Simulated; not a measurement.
# BH2 (doublet): inputs that go wrong at scale of all distances = 2.014

2 inputs are run for BH2 (doublet) as typed; the log has to tell whether the result can be used and what must change.

The runs use an electronic-structure code, Gaussian basis; the settings change from run to run.

11 further runs of the same task are left out: 7 that didn't finish, 4 set aside as unsound or not needed.

## (1) The system

The geometry derives from a PBE0/def2-TZVP stationary point (not a proven minimum). All distances are scaled together.

3 atoms, charge 0, spin multiplicity 2.

Atoms are counted from 1 here; the program's logs count them from 0.

No contacts short enough for the rule that draws bonds.

## (2) Attempt 1

Input file in.yaml:

```yaml
crystal:
  periodic: [false, false, false]
  atoms:
    - {symbol: B, position_ang: [0.000000, -0.161133, 0.000000]}
    - {symbol: H, position_ang: [0.000000, 0.864141, -2.169094]}
    - {symbol: H, position_ang: [0.000000, 0.864141, 2.169094]}
basis:
  gaussian: {orbitals: aug-cc-pVDZ, fitting: {mean_field: def2-universal-jkfit}}
magnetization: {spin_polarized: false, initial_magnetization: 1}
correlation: {method: ccsd_t, frozen_orbitals: {B: 20}}
accuracy: high
```

Run with:

```sh
> dft run in.yaml --threads 1 --pin off --events-out ev --progress --plain --max-ram 2393MiB
```

Log:

```text
Functional definition: HF
  name "HF"
  cite "Fock, Z. Phys. 61, 126 (1930) doi:10.1007/BF01340294"
  parent pbe
  exchange = exact_x
  correlation = 0
Error: "frozen_orbitals" has no count for H
```

Wall time 0.06 s (1 thread of Intel Xeon Platinum 8375C at 2.90GHz, shared host).

**Diagnosis.** The run was refused. The frozen-orbital counts are incomplete or too large. Cure: leave frozen_orbitals out, or give each element a count that its core has.

## (3) Attempt 2

Input file in.yaml:

```yaml
crystal:
  periodic: [false, false, false]
  atoms:
    - {symbol: B, position_ang: [0.000000, -0.161133, 0.000000]}
    - {symbol: H, position_ang: [0.000000, 0.864141, -2.169094]}
    - {symbol: H, position_ang: [0.000000, 0.864141, 2.169094]}
basis:
  gaussian: {orbitals: def2-mTZVP, fitting: {mean_field: def2-universal-jkfit}}
magnetization: {spin_polarized: false, initial_magnetization: 1}
correlation: {active_space: {window: {electrons: 3, orbitals: 3}, states: [{multiplicity: 2, irrep: 12, weights: [1]}]}}
scf: {lower_state_search: light}
```

Same command.

Log:

```text
Functional definition: HF
  name "HF"
  cite "Fock, Z. Phys. 61, 126 (1930) doi:10.1007/BF01340294"
  parent pbe
  exchange = exact_x
  correlation = 0
the irreps are read with x along [1.000, -0.000, 0.000], y along [0.000, 0.000, -1.000] and z along [0.000, 1.000, 0.000] of the geometry given
111 factors; integrals over basis functions are off by at most 1.2e0 eV
mean field evaluation 1: about -692.2110 eV, gradient 8.3e0 eV
mean field evaluation 2: about -692.8880 eV, gradient 3.1e0 eV
mean field evaluation 4: about -692.9840 eV, gradient 2.2e-1 eV
mean field evaluation 8: about -692.9852 eV, gradient 1.9e-3 eV
mean field evaluation 16: about -693.5945 eV, gradient 2.3e0 eV
mean field evaluation 32: about -687.6953 eV, gradient 1.7e0 eV
mean field -693.80668844 eV, -25.4969255211 hartree, gradient 8.5e-7 eV, S^2 0.750000; 6 other end points of the search recorded, 0 dependent functions left out
reference -692.98515811 eV, -25.4667348384 hartree; 4, 3 occupied and 21, 22 virtual orbitals, 111 factors
Error: the irrep 12 is not accepted for these orbitals, which take A1, B1, B2, A2, or 1 to 4
```

Run time: 0.15 s. Hardware: 1 thread of Intel Xeon Platinum 8375C at 2.90GHz, shared host.

**Diagnosis.** The run stopped with an error. The symmetry label isn't in the molecule's group. To mend it, name an irrep that the log lists.

## (4) How the runs ended

```
attempt                        level                ended                                                  cause    time
      1  CCSD(T) on ROHF/aug-cc-pVDZ              refused  the frozen-orbital counts are incomplete or too large  0.06 s
      2       CASSCF(3,3)/def2-mTZVP  stopped by an error       the symmetry label isn't in the molecule's group  0.15 s
```

1 refused, 1 stopped by an error.
